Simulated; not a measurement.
In HSE06 in a plane-wave PAW code, CuCl in the zinc blende structure (F-43m) relaxes to a = 5.449 Å. Cu has 4 nearest neighbours from 2.36 Å (tetrahedral); Cl has 4 nearest neighbours from 2.36 Å (tetrahedral).

The Kohn–Sham gap is 2.33 eV (direct). The valence maximum lies at Γ and the conduction minimum at Γ.

The bulk modulus is 46.2 GPa. Bader charges are Cu +0.63, Cl -0.63 e.

Measured, for comparison: gap (eV) 3.39 [0 K or low temperature; 2 K; as given in arXiv:1206.3780] against 2.33; a (Å) 5.409 [0 K or low temperature; extrapolated to low temperature; as given in arXiv:1206.3780] against 5.449; B₀ (GPa) 38.1 [temperature not stated; as given in Abhijith M. Gopakumar, M. K. Gupta, R. Mittal et al., Physical Chemistry Chemical Physics (2017), arXiv:1612.07068] against 46.2. The calculation is for a static lattice.

The cell was relaxed with HSE06 under the symmetry of its start. No spin polarisation was allowed. The hybrid was solved on a coarse mesh, the path and, where they were found, the r²SCAN edge points; its band edges are the extreme levels among these.

Potentials: the earlier of the program's two PAW sets. The files were generated under PBE; for other functionals the program regenerates the frozen cores, and for LDA and PBEsol the local potential too.
